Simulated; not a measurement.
# AlHO (singlet): one geometry, many settings at distance Al1–H3 = 2.134 Å

Aim: run AlHO (singlet) at one geometry under a spread of methods and options, and see what each costs and gives.

Computed with an electronic-structure code, Gaussian basis. Level: the settings change from run to run.

24 further runs of the same task are left out: 6 for a known fault of the program, 2 for a mislabelled method, 9 that didn't finish, 7 set aside as unsound or not needed.

### 1 What is computed

The geometry derives from a PBE0/def2-TZVP stationary point (not a proven minimum). One bond is set to the value named and the two fragments are kept rigid.

3 atoms, charge 0, spin multiplicity 1.

Atoms are counted from 1 here; the program's logs count them from 0.

Bond lengths: Al1–O2 1.594 Å.

### 2 HF/def2-SVPD

Contents of in.yaml:

```yaml
crystal:
  periodic: [false, false, false]
  atoms:
    - {symbol: Al, position_ang: [0.000000, 0.000000, -0.180084]}
    - {symbol: O, position_ang: [0.000000, 0.000000, -1.773832]}
    - {symbol: H, position_ang: [0.000000, 0.000000, 1.953916]}
basis:
  gaussian: {orbitals: def2-SVPD}
magnetization: {spin_polarized: false}
hamiltonian: {xc: hf}
output: {orbitals: {seedname: orbitals}}
```

Run with:

```console
> dft run in.yaml --threads 1 --pin off --events-out ev --progress --plain --max-ram 2393MiB
```

What it wrote:

```text
Functional definition: HF
  name "HF"
  cite "Fock, Z. Phys. 61, 126 (1930) doi:10.1007/BF01340294"
  parent pbe
  exchange = exact_x
  correlation = 0
552 factors; their error is unknown
mean field evaluation 1: about -8622.4725 eV, gradient 5.4e1 eV
mean field evaluation 2: about -8614.0225 eV, gradient 8.3e1 eV
mean field evaluation 4: about -8629.3437 eV, gradient 1.0e0 eV
mean field evaluation 8: about -8629.3555 eV, gradient 1.4e-1 eV
mean field -8629.71426957 eV, -317.1361499762 hartree, gradient 1.6e-5 eV, S^2 0.000000; 0 other end points of the search recorded, 0 dependent functions left out
reference -8629.71426957 eV, -317.1361499762 hartree; 11, 11 occupied and 44, 44 virtual orbitals, 552 factors
Total energy: -8629.71426957 eV, -317.1361499762 hartree
```

Run time: 0.18 s. Hardware: 1 thread of Arm Neoverse V1, shared host.

### 3 BCCD/def2-SVP

Edit in.yaml of step 2 so:

```diff
@@ -7,5 +7,5 @@
 basis:
-  gaussian: {orbitals: def2-SVPD}
+  gaussian: {orbitals: def2-SVP}
 magnetization: {spin_polarized: false}
-hamiltonian: {xc: hf}
-output: {orbitals: {seedname: orbitals}}
+hamiltonian: {xc: {name: PBE}, pseudopotentials: {relativity: none}}
+correlation: {method: bccd, electrons: outside_noble_gas}
```

Launched as before.

What it wrote:

```text
Functional definition: PBE
  name "PBE"
  cite "Perdew, Burke & Ernzerhof, Phys. Rev. Lett. 77, 3865 (1996) doi:10.1103/PhysRevLett.77.3865"
  parent pbe
  parameter kappa = 0.804
  parameter beta = 0.06672455060314922
  exchange = pbe_x(kappa = kappa, mu = beta*pi^2/3)
  correlation = pbe_c(beta = beta)
337 factors; integrals over basis functions are off by at most 1.2e-3 eV
mean field evaluation 1: about -8636.0939 eV, gradient 7.6e1 eV
mean field evaluation 2: about -8636.0905 eV, gradient 7.6e1 eV
mean field evaluation 4: about -8640.3692 eV, gradient 4.4e1 eV
mean field evaluation 8: about -8647.9559 eV, gradient 1.7e1 eV
mean field evaluation 16: about -8648.7342 eV, gradient 2.0e-3 eV
mean field evaluation 32: about -8565.4852 eV, gradient 6.3e1 eV
mean field -8648.73420201 eV, -317.8351196014 hartree, gradient 1.0e-6 eV, S^2 0.000000; 0 other end points of the search recorded, 0 dependent functions left out
6 core orbitals not correlated: weight in the atoms' cores, before any rotation towards them, 1.000 or more for the frozen orbitals, at most 0.000 for the correlated occupied ones
reference -8628.46145811 eV, -317.0901100044 hartree; 5, 5 occupied and 26, 26 virtual orbitals, 337 factors
second order -8.53336537 eV of doubles, -0.68055744 eV of singles
cycle   1  -6.88157947 eV  change     2.2e0 eV  update   2.8e-1
cycle   2  -7.99625674 eV  change    -1.1e0 eV  update   2.6e-1
cycle   3  -8.15868192 eV  change   -1.6e-1 eV  update   3.3e-2
cycle   4  -8.18288729 eV  change   -2.4e-2 eV  update   1.4e-2
cycle   5  -8.19267737 eV  change   -9.8e-3 eV  update   5.8e-3
cycle   6  -8.19616280 eV  change   -3.5e-3 eV  update   2.3e-3
cycle   7  -8.19345579 eV  change    2.7e-3 eV  update   1.1e-3
cycle   8  -8.19304478 eV  change    4.1e-4 eV  update   5.6e-4
cycle   9  -8.19331755 eV  change   -2.7e-4 eV  update   2.1e-4
cycle  10  -8.19338424 eV  change   -6.7e-5 eV  update   9.4e-5
cycle  11  -8.19334726 eV  change    3.7e-5 eV  update   3.6e-5
cycle  12  -8.19337809 eV  change   -3.1e-5 eV  update   1.4e-5
cycle  13  -8.19339365 eV  change   -1.6e-5 eV  update   3.4e-6
cycle  14  -8.19339003 eV  change    3.6e-6 eV  update   1.3e-6
WARN: the results are in doubt because among natural orbitals full CI differs from the method by -0.138 eV
Total energy: -8636.65484815 eV, -317.3912115345 hartree
In doubt: among natural orbitals full CI differs from the method by -0.138 eV
```

Run time: 1 s. Hardware: 1 thread of Arm Neoverse V1, shared host.

From the report: correlation -8.1934 eV; largest double amplitude 0.14. Mind the lines of doubt at the end of the log.

### 4 NEVPT4(SD)(2,4)/6-31G

Contents of in.yaml:

```yaml
crystal:
  periodic: [false, false, false]
  atoms:
    - {symbol: Al, position_ang: [0.000000, 0.000000, -0.180084]}
    - {symbol: O, position_ang: [0.000000, 0.000000, -1.773832]}
    - {symbol: H, position_ang: [0.000000, 0.000000, 1.953916]}
basis:
  gaussian: {orbitals: 6-31G}
correlation: {method: fic_nevpt4_sd, electrons: all, active_space: {window: {electrons: 2, orbitals: 4}}}
scf: {lower_state_search: full}
```

Same command.

What it wrote:

```text
Functional definition: HF
  name "HF"
  cite "Fock, Z. Phys. 61, 126 (1930) doi:10.1007/BF01340294"
  parent pbe
  exchange = exact_x
  correlation = 0
248 factors; integrals over basis functions are off by at most 1.1e-4 eV
mean field evaluation 1: about -8624.4859 eV, gradient 5.2e1 eV
mean field evaluation 2: about -8624.4903 eV, gradient 5.2e1 eV
mean field evaluation 4: about -8631.2825 eV, gradient 4.0e0 eV
mean field evaluation 8: about -8631.3833 eV, gradient 2.4e-3 eV
mean field -8631.38327918 eV, -317.1974849480 hartree, gradient 2.7e-6 eV, S^2 0.000000; 0 other end points of the search recorded, 0 dependent functions left out; unrestricted orbitals would lower it
reference -8631.38327918 eV, -317.1974849480 hartree; 11, 11 occupied and 13, 13 virtual orbitals, 248 factors
state -8632.22426482 eV, -317.2283906004 hartree
state -8632.22426482 eV, -317.2283906004 hartree; corrected -8637.43426507 eV, -317.4198545780 hartree
state -8632.08778330 eV, -317.2233749971 hartree
state -8632.08778330 eV, -317.2233749971 hartree; corrected -8637.08391845 eV, -317.4069795774 hartree
state -8632.22426482 eV, -317.2283906004 hartree; corrected -8637.43426507 eV, -317.4198545780 hartree
2 active orbitals were swapped for others, from the solution at -8632.08777171 eV, -317.2233745709 hartree to that at -8632.22424574 eV, -317.2283898992 hartree; typed "places" are swapped only where nearly empty or full, and so, without "given_window_search", are "orbital_numbers", "shells" and a window whose orbitals a file names under [Active]
Total energy: -8637.43426507 eV, -317.4198545780 hartree
```

Run time: 1.5 s. Hardware: 1 thread of Arm Neoverse V1, shared host.

From the report: 16 determinants; active occupations 1.90, 0.10, 0.00, 0.00.

### 5 CCSD(T)/6-31G

Edit in.yaml of step 4 so:

```diff
@@ -8,3 +8,5 @@
   gaussian: {orbitals: 6-31G}
-correlation: {method: fic_nevpt4_sd, electrons: all, active_space: {window: {electrons: 2, orbitals: 4}}}
-scf: {lower_state_search: full}
+magnetization: {spin_polarized: false}
+hamiltonian: {xc: {name: PBE}}
+correlation: {method: ccsd_t, electrons: all}
+accuracy: high
```

Same command.

What it wrote:

```text
Functional definition: PBE
  name "PBE"
  cite "Perdew, Burke & Ernzerhof, Phys. Rev. Lett. 77, 3865 (1996) doi:10.1103/PhysRevLett.77.3865"
  parent pbe
  parameter kappa = 0.804
  parameter beta = 0.06672455060314922
  exchange = pbe_x(kappa = kappa, mu = beta*pi^2/3)
  correlation = pbe_c(beta = beta)
471 factors; integrals over basis functions are off by at most 2.8e-9 eV
mean field evaluation 1: about -8637.5408 eV, gradient 7.6e1 eV
mean field evaluation 2: about -8637.5341 eV, gradient 7.6e1 eV
mean field evaluation 4: about -8641.7174 eV, gradient 5.0e1 eV
mean field evaluation 8: about -8650.9167 eV, gradient 7.8e0 eV
mean field evaluation 16: about -8651.0554 eV, gradient 6.2e-4 eV
mean field evaluation 32: about -8564.3864 eV, gradient 6.6e1 eV
mean field -8651.05541970 eV, -317.9204227779 hartree, gradient 6.1e-8 eV, S^2 0.000000; 0 other end points of the search recorded, 0 dependent functions left out
reference -8630.55723817 eV, -317.1671285011 hartree; 11, 11 occupied and 13, 13 virtual orbitals, 471 factors
second order -6.89439610 eV of doubles, -0.79871835 eV of singles
cycle   1  -5.04784342 eV  change     2.5e0 eV  update   3.2e-1
cycle   2  -6.19826927 eV  change    -1.2e0 eV  update   2.5e-1
cycle   3  -6.34181091 eV  change   -1.4e-1 eV  update   2.7e-2
cycle   4  -6.36742321 eV  change   -2.6e-2 eV  update   1.3e-2
cycle   5  -6.37371344 eV  change   -6.3e-3 eV  update   5.1e-3
cycle   6  -6.38096737 eV  change   -7.3e-3 eV  update   2.7e-3
cycle   7  -6.37713812 eV  change    3.8e-3 eV  update   1.4e-3
cycle   8  -6.37645086 eV  change    6.9e-4 eV  update   6.1e-4
cycle   9  -6.37774543 eV  change   -1.3e-3 eV  update   3.5e-4
cycle  10  -6.37763077 eV  change    1.1e-4 eV  update   7.8e-5
cycle  11  -6.37760598 eV  change    2.5e-5 eV  update   2.8e-5
cycle  12  -6.37764019 eV  change   -3.4e-5 eV  update   9.2e-6
cycle  13  -6.37764199 eV  change   -1.8e-6 eV  update   2.5e-6
cycle  14  -6.37764100 eV  change    9.9e-7 eV  update   8.1e-7
cycle  15  -6.37764183 eV  change   -8.3e-7 eV  update   4.0e-7
cycle  16  -6.37764232 eV  change   -4.9e-7 eV  update   1.4e-7
cycle  17  -6.37764050 eV  change    1.8e-6 eV  update   2.0e-7
cycle  18  -6.37764077 eV  change   -2.6e-7 eV  update   1.0e-7
cycle  19  -6.37764066 eV  change    1.1e-7 eV  update   3.2e-8
cycle  20  -6.37764062 eV  change    3.8e-8 eV  update   8.6e-9
cycle  21  -6.37764062 eV  change   -4.0e-9 eV  update   4.5e-9
cycle  22  -6.37764063 eV  change   -3.8e-9 eV  update   1.8e-9
cycle  23  -6.37764063 eV  change   9.6e-12 eV  update  7.2e-10
perturbative correction -0.51131027 eV, -0.0187903059 hartree
Total energy: -8637.44618907 eV, -317.4202927772 hartree
```

It took 1.6 s on 1 thread of Arm Neoverse V1, shared host.

From the report: correlation -6.8890 eV; T1 0.014; largest double amplitude 0.16. The orbitals are Kohn-Sham ones, so correlation energy and T1 don't compare with those on Hartree-Fock orbitals.

### 6 CCSDT/def2-mTZVP

Edit in.yaml of step 5 so:

```diff
@@ -7,6 +7,6 @@
 basis:
-  gaussian: {orbitals: 6-31G}
+  gaussian: {orbitals: def2-mTZVP, fitting: {mean_field: def2-universal-jkfit}}
 magnetization: {spin_polarized: false}
-hamiltonian: {xc: {name: PBE}}
-correlation: {method: ccsd_t, electrons: all}
+hamiltonian: {xc: {name: B3LYP}, pseudopotentials: {relativity: scalar}}
+correlation: {method: ccsdt, electrons: outside_noble_gas}
 accuracy: high
```

The command is unchanged.

What it wrote:

```text
Functional definition: B3LYP
  name "B3LYP"
  cite "Stephens, Devlin, Chabalowski & Frisch, J. Phys. Chem. 98, 11623 (1994) doi:10.1021/j100096a001"
  cite "Becke, Phys. Rev. A 38, 3098 (1988) doi:10.1103/PhysRevA.38.3098"
  cite "Lee, Yang & Parr, Phys. Rev. B 37, 785 (1988) doi:10.1103/PhysRevB.37.785"
  cite "Vosko, Wilk & Nusair, Can. J. Phys. 58, 1200 (1980) doi:10.1139/p80-159"
  parameter a0 = 0.2
  parameter ax = 0.72
  parameter ac = 0.81
  exchange = (1 - a0 - ax)*slater_x + ax*b88_x + a0*exact_x
  correlation = (1 - ac)*vwn_rpa_c + ac*lyp_c
223 factors; integrals over basis functions are off by at most 9.0e-1 eV
mean field evaluation 1: about -8659.8520 eV, gradient 7.9e1 eV
mean field evaluation 2: about -8659.8497 eV, gradient 7.9e1 eV
mean field evaluation 4: about -8665.2611 eV, gradient 4.6e1 eV
mean field evaluation 8: about -8671.8951 eV, gradient 2.2e0 eV
mean field evaluation 16: about -8671.9061 eV, gradient 7.5e-5 eV
mean field evaluation 32: about -8602.5984 eV, gradient 6.2e1 eV
mean field -8671.90614444 eV, -318.6866727792 hartree, gradient 2.6e-8 eV, S^2 0.000000; 0 other end points of the search recorded, 0 dependent functions left out
6 core orbitals not correlated: weight in the atoms' cores, before any rotation towards them, 1.000 or more for the frozen orbitals, at most 0.000 for the correlated occupied ones
reference -8645.66352008 eV, -317.7222741219 hartree; 5, 5 occupied and 38, 38 virtual orbitals, 223 factors
second order -8.62263963 eV of doubles, -0.47153266 eV of singles
cycle   1  -7.32015433 eV  change     1.7e0 eV  update   2.5e-1
cycle   2  -8.31860281 eV  change    -1.0e0 eV  update   3.0e-1
cycle   3  -8.69374846 eV  change   -3.8e-1 eV  update   3.7e-2
cycle   4  -8.81556850 eV  change   -1.2e-1 eV  update   2.3e-2
cycle   5  -8.77647212 eV  change    3.9e-2 eV  update   1.6e-2
cycle   6  -8.76661696 eV  change    9.9e-3 eV  update   6.0e-3
cycle   7  -8.77061231 eV  change   -4.0e-3 eV  update   2.8e-3
cycle   8  -8.77714687 eV  change   -6.5e-3 eV  update   1.1e-3
cycle   9  -8.77687248 eV  change    2.7e-4 eV  update   5.7e-4
cycle  10  -8.77664614 eV  change    2.3e-4 eV  update   2.8e-4
cycle  11  -8.77644505 eV  change    2.0e-4 eV  update   1.9e-4
cycle  12  -8.77631420 eV  change    1.3e-4 eV  update   1.0e-4
cycle  13  -8.77623687 eV  change    7.7e-5 eV  update   6.4e-5
cycle  14  -8.77626517 eV  change   -2.8e-5 eV  update   2.3e-5
cycle  15  -8.77628460 eV  change   -1.9e-5 eV  update   1.5e-5
cycle  16  -8.77628238 eV  change    2.2e-6 eV  update   8.2e-6
cycle  17  -8.77627845 eV  change    3.9e-6 eV  update   5.3e-6
cycle  18  -8.77627487 eV  change    3.6e-6 eV  update   2.3e-6
cycle  19  -8.77627507 eV  change   -2.1e-7 eV  update   1.1e-6
cycle  20  -8.77627417 eV  change    9.0e-7 eV  update   7.0e-7
cycle  21  -8.77627387 eV  change    3.1e-7 eV  update   2.9e-7
cycle  22  -8.77627430 eV  change   -4.4e-7 eV  update   1.2e-7
cycle  23  -8.77627440 eV  change   -1.0e-7 eV  update   6.0e-8
cycle  24  -8.77627441 eV  change   -1.8e-9 eV  update   4.2e-8
cycle  25  -8.77627443 eV  change   -2.3e-8 eV  update   2.7e-8
cycle  26  -8.77627444 eV  change   -6.5e-9 eV  update   8.4e-9
cycle  27  -8.77627443 eV  change    6.0e-9 eV  update   4.0e-9
cycle  28  -8.77627443 eV  change   7.6e-10 eV  update   2.3e-9
cycle  29  -8.77627443 eV  change  -5.4e-10 eV  update   1.6e-9
cycle  30  -8.77627443 eV  change  -9.2e-10 eV  update  4.6e-10
cycle  31  -8.77627443 eV  change  -4.8e-10 eV  update  2.1e-10
Total energy: -8654.43979451 eV, -318.0447962584 hartree
Relativity: scalar
```

Run time: 9.5 s. Hardware: 1 thread of Arm Neoverse V1, shared host.

From the report: correlation -8.7763 eV; T1 0.012; largest double amplitude 0.17. The orbitals are Kohn-Sham ones, so correlation energy and T1 don't compare with those on Hartree-Fock orbitals.

### 7 All runs side by side

 † marks a result that the program doubts.

```csv
level,correlated,functions,energy (eV),time
HF/def2-SVPD,,55,-8629.7143,0.18 s
BCCD/def2-SVP (on PBE orbitals) †,outside noble gas,37,-8636.6548,1 s
"NEVPT4(SD)(2,4)/6-31G",all,24,-8637.4343,1.5 s
CCSD(T)/6-31G (on PBE orbitals),all,24,-8637.4462,1.6 s
"CCSDT/def2-mTZVP (on B3LYP orbitals, relativity set)",outside noble gas,49,-8654.4398,9.5 s
```

### 8 Results

```
quantity                                                        value
    runs                                                            5
quickest                                         HF/def2-SVPD, 0.18 s
 slowest  CCSDT/def2-mTZVP (on B3LYP orbitals, relativity set), 9.5 s
```

In words: Total energies in different bases, with other cores or another treatment of relativity can't be set against each other. CCSDT/def2-mTZVP (on B3LYP orbitals, relativity set) took 53 times as long as HF/def2-SVPD; the jobs differ in more than the method.
